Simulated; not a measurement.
# AlP (triplet): PBE, BLYP, r2SCAN, B97M-V, PBE0, B3LYP over vertical spin and charge gaps, def2-QZVPP

How well do these functionals follow the top wave-function level for AlP (triplet) over vertical spin and charge gaps?

Computed with an electronic-structure code, Gaussian basis. Level: def2-QZVPP, all electrons in the functionals.

The runs, in order: PBE, BLYP, r2SCAN, B97M-V, PBE0, B3LYP, at charge 0, triplet; charge 0, singlet; charge 0, quintet; charge 1, doublet; charge 1, quartet.

2 further runs of the same task are left out: 2 set aside as unsound or not needed.

## Step 1: What is computed

The geometry is a PBE0/def2-TZVP stationary point (not a proven minimum).

2 atoms, charge 0, spin multiplicity 3.

Atoms are counted from 1 here; the program's logs count them from 0.

Bond lengths: Al1–P2 2.208 Å.

No dispersion term is added; B97M-V holds VV10 nonlocal correlation. B3LYP takes the VWN-RPA correlation.

The geometry shown and the zero of energy belong to the point charge 0, triplet. The yardstick, UCCSD(T), and other wave-function levels (R restricted, U unrestricted, valence and pair active spaces) come from earlier runs.

## Step 2: PBE, charge 0, triplet

Contents of in.yaml:

```yaml
crystal:
  periodic: [false, false, false]
  atoms:
    - {symbol: Al, position_ang: [0.000000, 0.000000, 0.000000]}
    - {symbol: P, position_ang: [0.000000, 0.000000, 2.208000]}
basis:
  gaussian: {orbitals: "def2-QZVPP.json"}
magnetization: {spin_polarized: true, initial_magnetization: 2}
hamiltonian: {xc: {name: PBE}}
output: {orbitals: {seedname: orbitals}}
```

Run with:

```
> dft run in.yaml --threads 2 --pin off --events-out ev --progress --plain --max-ram 24576MiB --backend cuda --devices 0, --max-vram 18GiB
```

Standard output (excerpt; [...] marks lines left out):

```text
Functional definition: PBE
  name "PBE"
  cite "Perdew, Burke & Ernzerhof, Phys. Rev. Lett. 77, 3865 (1996) doi:10.1103/PhysRevLett.77.3865"
  parent pbe
[...]
688 factors; their error is unknown
[...]
mean field -15876.29611931 eV, -583.4431210447 hartree, gradient 1.2e-5 eV, S^2 2.007368; 6 other end points of the search recorded, 0 dependent functions left out
reference -15876.29615307 eV, -583.4431222854 hartree; 15, 13 occupied and 125, 127 virtual orbitals, 688 factors
Total energy: -15876.29615307 eV, -583.4431222854 hartree
```

Wall time 8.5 s (1 × H100 (card shared with other runs) with 2 threads of AMD EPYC 7R13, shared host); peak host memory 0.78 GiB.

From the report: ⟨S²⟩ of the determinant 2.007 (pure triplet: 2.00).

## Step 3: PBE, charge 0, singlet

in.yaml, as its differences from that of step 2:

```diff
@@ -7,3 +7,3 @@
   gaussian: {orbitals: "def2-QZVPP.json"}
-magnetization: {spin_polarized: true, initial_magnetization: 2}
+magnetization: {spin_polarized: true, initial_magnetization: 0}
 hamiltonian: {xc: {name: PBE}}
```

Launched as before.

Standard output (excerpt; [...] marks lines left out):

```text
Functional definition: PBE
  name "PBE"
  cite "Perdew, Burke & Ernzerhof, Phys. Rev. Lett. 77, 3865 (1996) doi:10.1103/PhysRevLett.77.3865"
  parent pbe
[...]
688 factors; their error is unknown
[...]
mean field -15876.15781780 eV, -583.4380385577 hartree, gradient 6.4e-6 eV, S^2 1.016215; 16 other end points of the search recorded, 0 dependent functions left out
reference -15876.15785079 eV, -583.4380397704 hartree; 14, 14 occupied and 126, 126 virtual orbitals, 688 factors
Total energy: -15876.15785079 eV, -583.4380397704 hartree
```

Wall time 12 s (1 × H100 (card shared with other runs) with 2 threads of AMD EPYC 7R13, shared host); peak host memory 0.8 GiB.

From the report: ⟨S²⟩ of the determinant 1.016 (pure singlet: 0.00). The determinant is far from a pure spin state, so its energy mixes those of several spin states (harmless only where they are near-degenerate, as at dissociation).

From charge 0, triplet: +3.2 kcal/mol.

## Step 4: PBE, charge 0, quintet

in.yaml, as its differences from that of step 3:

```diff
@@ -7,3 +7,3 @@
   gaussian: {orbitals: "def2-QZVPP.json"}
-magnetization: {spin_polarized: true, initial_magnetization: 0}
+magnetization: {spin_polarized: true, initial_magnetization: 4}
 hamiltonian: {xc: {name: PBE}}
```

Launched as before.

Standard output (excerpt; [...] marks lines left out):

```text
Functional definition: PBE
  name "PBE"
  cite "Perdew, Burke & Ernzerhof, Phys. Rev. Lett. 77, 3865 (1996) doi:10.1103/PhysRevLett.77.3865"
  parent pbe
[...]
688 factors; their error is unknown
[...]
mean field -15874.03888220 eV, -583.3601691107 hartree, gradient 1.6e-5 eV, S^2 6.004011; 1 other end points of the search recorded, 0 dependent functions left out
reference -15874.03892115 eV, -583.3601705424 hartree; 16, 12 occupied and 124, 128 virtual orbitals, 688 factors
Total energy: -15874.03892115 eV, -583.3601705424 hartree
```

Wall time 8.5 s (1 × H100 (card shared with other runs) with 2 threads of AMD EPYC 7R13, shared host); peak host memory 0.77 GiB.

From the report: ⟨S²⟩ of the determinant 6.004 (pure quintet: 6.00).

From charge 0, triplet: +52.1 kcal/mol.

## Step 5: PBE, charge 1, doublet

in.yaml, as its differences from that of step 4:

```diff
@@ -7,3 +7,4 @@
   gaussian: {orbitals: "def2-QZVPP.json"}
-magnetization: {spin_polarized: true, initial_magnetization: 4}
+total_charge: 1
+magnetization: {spin_polarized: true, initial_magnetization: 1}
 hamiltonian: {xc: {name: PBE}}
```

Launched as before.

Standard output (excerpt; [...] marks lines left out):

```text
Functional definition: PBE
  name "PBE"
  cite "Perdew, Burke & Ernzerhof, Phys. Rev. Lett. 77, 3865 (1996) doi:10.1103/PhysRevLett.77.3865"
  parent pbe
[...]
688 factors; their error is unknown
[...]
mean field -15868.17964649 eV, -583.1448461701 hartree, gradient 8.9e-6 eV, S^2 1.763682; 11 other end points of the search recorded, 0 dependent functions left out
reference -15868.17968379 eV, -583.1448475407 hartree; 14, 13 occupied and 126, 127 virtual orbitals, 688 factors
Total energy: -15868.17968379 eV, -583.1448475407 hartree
```

Wall time 7 s (1 × H100 (card shared with other runs) with 2 threads of AMD EPYC 7R13, shared host); peak host memory 0.8 GiB.

From the report: ⟨S²⟩ of the determinant 1.764 (pure doublet: 0.75). The determinant is far from a pure spin state, so its energy mixes those of several spin states (harmless only where they are near-degenerate, as at dissociation).

From charge 0, triplet: +187.2 kcal/mol.

## Step 6: PBE, charge 1, quartet

in.yaml, as its differences from that of step 5:

```diff
@@ -8,3 +8,3 @@
 total_charge: 1
-magnetization: {spin_polarized: true, initial_magnetization: 1}
+magnetization: {spin_polarized: true, initial_magnetization: 3}
 hamiltonian: {xc: {name: PBE}}
```

The command is unchanged.

Standard output (excerpt; [...] marks lines left out):

```text
Functional definition: PBE
  name "PBE"
  cite "Perdew, Burke & Ernzerhof, Phys. Rev. Lett. 77, 3865 (1996) doi:10.1103/PhysRevLett.77.3865"
  parent pbe
[...]
688 factors; their error is unknown
[...]
mean field -15868.43106235 eV, -583.1540855323 hartree, gradient 9.9e-6 eV, S^2 3.753687; 0 other end points of the search recorded, 0 dependent functions left out
reference -15868.43110167 eV, -583.1540869774 hartree; 15, 12 occupied and 125, 128 virtual orbitals, 688 factors
Total energy: -15868.43110167 eV, -583.1540869774 hartree
```

Run time: 2.9 s. Hardware: 1 × H100 (card shared with other runs) with 2 threads of AMD EPYC 7R13, shared host; peak host memory 0.77 GiB.

From the report: ⟨S²⟩ of the determinant 3.754 (pure quartet: 3.75).

From charge 0, triplet: +181.4 kcal/mol.

## Step 7: BLYP, charge 0, triplet

Contents of in.yaml:

```yaml
crystal:
  periodic: [false, false, false]
  atoms:
    - {symbol: Al, position_ang: [0.000000, 0.000000, 0.000000]}
    - {symbol: P, position_ang: [0.000000, 0.000000, 2.208000]}
basis:
  gaussian: {orbitals: "def2-QZVPP.json"}
magnetization: {spin_polarized: true, initial_magnetization: 2}
hamiltonian: {xc: {name: BLYP}}
```

Same command.

Standard output (excerpt; [...] marks lines left out):

```text
Functional definition: BLYP
  name "BLYP"
  cite "Becke, Phys. Rev. A 38, 3098 (1988) doi:10.1103/PhysRevA.38.3098"
  cite "Lee, Yang & Parr, Phys. Rev. B 37, 785 (1988) doi:10.1103/PhysRevB.37.785"
[...]
688 factors; their error is unknown
[...]
mean field -15884.58366456 eV, -583.7476827151 hartree, gradient 9.0e-6 eV, S^2 2.006069; 9 other end points of the search recorded, 0 dependent functions left out
reference -15884.58390411 eV, -583.7476915185 hartree; 15, 13 occupied and 125, 127 virtual orbitals, 688 factors
Total energy: -15884.58390411 eV, -583.7476915185 hartree
```

Wall time 7 s (1 × H100 (card shared with other runs) with 2 threads of AMD EPYC 7R13, shared host); peak host memory 0.78 GiB.

From the report: ⟨S²⟩ of the determinant 2.006 (pure triplet: 2.00).

## Step 8: BLYP, charge 0, singlet

in.yaml, as its differences from that of step 7:

```diff
@@ -7,3 +7,3 @@
   gaussian: {orbitals: "def2-QZVPP.json"}
-magnetization: {spin_polarized: true, initial_magnetization: 2}
+magnetization: {spin_polarized: true, initial_magnetization: 0}
 hamiltonian: {xc: {name: BLYP}}
```

Same command.

Standard output (excerpt; [...] marks lines left out):

```text
Functional definition: BLYP
  name "BLYP"
  cite "Becke, Phys. Rev. A 38, 3098 (1988) doi:10.1103/PhysRevA.38.3098"
  cite "Lee, Yang & Parr, Phys. Rev. B 37, 785 (1988) doi:10.1103/PhysRevB.37.785"
[...]
688 factors; their error is unknown
[...]
mean field -15884.45742697 eV, -583.7430435691 hartree, gradient 1.3e-6 eV, S^2 1.011131; 16 other end points of the search recorded, 0 dependent functions left out
reference -15884.45766462 eV, -583.7430523028 hartree; 14, 14 occupied and 126, 126 virtual orbitals, 688 factors
Total energy: -15884.45766462 eV, -583.7430523028 hartree
```

Wall time 10 s (1 × H100 (card shared with other runs) with 2 threads of AMD EPYC 7R13, shared host); peak host memory 0.8 GiB.

From the report: ⟨S²⟩ of the determinant 1.011 (pure singlet: 0.00). The determinant is far from a pure spin state, so its energy mixes those of several spin states (harmless only where they are near-degenerate, as at dissociation).

From charge 0, triplet: +2.9 kcal/mol.

## Step 9: BLYP, charge 0, quintet

in.yaml, as its differences from that of step 8:

```diff
@@ -7,3 +7,3 @@
   gaussian: {orbitals: "def2-QZVPP.json"}
-magnetization: {spin_polarized: true, initial_magnetization: 0}
+magnetization: {spin_polarized: true, initial_magnetization: 4}
 hamiltonian: {xc: {name: BLYP}}
```

Same command.

Standard output (excerpt; [...] marks lines left out):

```text
Functional definition: BLYP
  name "BLYP"
  cite "Becke, Phys. Rev. A 38, 3098 (1988) doi:10.1103/PhysRevA.38.3098"
  cite "Lee, Yang & Parr, Phys. Rev. B 37, 785 (1988) doi:10.1103/PhysRevB.37.785"
[...]
688 factors; their error is unknown
[...]
mean field -15882.12775490 eV, -583.6574296999 hartree, gradient 8.8e-5 eV, S^2 6.003332; 1 other end points of the search recorded, 0 dependent functions left out
reference -15882.12800097 eV, -583.6574387425 hartree; 16, 12 occupied and 124, 128 virtual orbitals, 688 factors
Total energy: -15882.12800097 eV, -583.6574387425 hartree
```

Wall time 8 s (1 × H100 (card shared with other runs) with 2 threads of AMD EPYC 7R13, shared host); peak host memory 0.78 GiB.

From the report: ⟨S²⟩ of the determinant 6.003 (pure quintet: 6.00).

From charge 0, triplet: +56.6 kcal/mol.

## Step 10: BLYP, charge 1, doublet

in.yaml, as its differences from that of step 9:

```diff
@@ -7,3 +7,4 @@
   gaussian: {orbitals: "def2-QZVPP.json"}
-magnetization: {spin_polarized: true, initial_magnetization: 4}
+total_charge: 1
+magnetization: {spin_polarized: true, initial_magnetization: 1}
 hamiltonian: {xc: {name: BLYP}}
```

Launched as before.

Standard output (excerpt; [...] marks lines left out):

```text
Functional definition: BLYP
  name "BLYP"
  cite "Becke, Phys. Rev. A 38, 3098 (1988) doi:10.1103/PhysRevA.38.3098"
  cite "Lee, Yang & Parr, Phys. Rev. B 37, 785 (1988) doi:10.1103/PhysRevB.37.785"
[...]
688 factors; their error is unknown
[...]
mean field -15876.60122663 eV, -583.4543335318 hartree, gradient 8.1e-6 eV, S^2 1.760296; 11 other end points of the search recorded, 0 dependent functions left out
reference -15876.60147981 eV, -583.4543428360 hartree; 14, 13 occupied and 126, 127 virtual orbitals, 688 factors
Total energy: -15876.60147981 eV, -583.4543428360 hartree
```

Wall time 8.5 s (1 × H100 (card shared with other runs) with 2 threads of AMD EPYC 7R13, shared host); peak host memory 0.79 GiB.

From the report: ⟨S²⟩ of the determinant 1.760 (pure doublet: 0.75). The determinant is far from a pure spin state, so its energy mixes those of several spin states (harmless only where they are near-degenerate, as at dissociation).

From charge 0, triplet: +184.1 kcal/mol.

## Step 11: BLYP, charge 1, quartet

in.yaml, as its differences from that of step 10:

```diff
@@ -8,3 +8,3 @@
 total_charge: 1
-magnetization: {spin_polarized: true, initial_magnetization: 1}
+magnetization: {spin_polarized: true, initial_magnetization: 3}
 hamiltonian: {xc: {name: BLYP}}
```

The command is unchanged.

Standard output (excerpt; [...] marks lines left out):

```text
Functional definition: BLYP
  name "BLYP"
  cite "Becke, Phys. Rev. A 38, 3098 (1988) doi:10.1103/PhysRevA.38.3098"
  cite "Lee, Yang & Parr, Phys. Rev. B 37, 785 (1988) doi:10.1103/PhysRevB.37.785"
[...]
688 factors; their error is unknown
[...]
mean field -15876.82733001 eV, -583.4626426777 hartree, gradient 7.6e-6 eV, S^2 3.753038; 0 other end points of the search recorded, 0 dependent functions left out
reference -15876.82758549 eV, -583.4626520664 hartree; 15, 12 occupied and 125, 128 virtual orbitals, 688 factors
Total energy: -15876.82758549 eV, -583.4626520664 hartree
```

It took 2.4 s on 1 × H100 (card shared with other runs) with 2 threads of AMD EPYC 7R13, shared host; peak host memory 0.78 GiB.

From the report: ⟨S²⟩ of the determinant 3.753 (pure quartet: 3.75).

From charge 0, triplet: +178.9 kcal/mol.

## Step 12: r2SCAN, charge 0, triplet

Contents of in.yaml:

```yaml
crystal:
  periodic: [false, false, false]
  atoms:
    - {symbol: Al, position_ang: [0.000000, 0.000000, 0.000000]}
    - {symbol: P, position_ang: [0.000000, 0.000000, 2.208000]}
basis:
  gaussian: {orbitals: "def2-QZVPP.json"}
magnetization: {spin_polarized: true, initial_magnetization: 2}
hamiltonian: {xc: {name: r2SCAN}}
```

Launched as before.

Standard output (excerpt; [...] marks lines left out):

```text
Functional definition: r2SCAN
  name "r2SCAN"
  cite "Furness, Kaplan, Ning, Perdew & Sun, J. Phys. Chem. Lett. 11, 8208 (2020) doi:10.1021/acs.jpclett.0c02405"
  cite "Furness, Kaplan, Ning, Perdew & Sun, J. Phys. Chem. Lett. 11, 9248 (2020) doi:10.1021/acs.jpclett.0c03077"
  parent r2scan
[...]
688 factors; their error is unknown
[...]
mean field -15882.64509611 eV, -583.6764416384 hartree, gradient 8.2e-6 eV, S^2 2.018028; 6 other end points of the search recorded, 0 dependent functions left out
reference -15882.64511351 eV, -583.6764422780 hartree; 15, 13 occupied and 125, 127 virtual orbitals, 688 factors
Total energy: -15882.64511351 eV, -583.6764422780 hartree
```

It took 9.5 s on 1 × H100 (card shared with other runs) with 2 threads of AMD EPYC 7R13, shared host; peak host memory 0.8 GiB.

From the report: ⟨S²⟩ of the determinant 2.018 (pure triplet: 2.00).

(Part 1 of 3 ends here.)
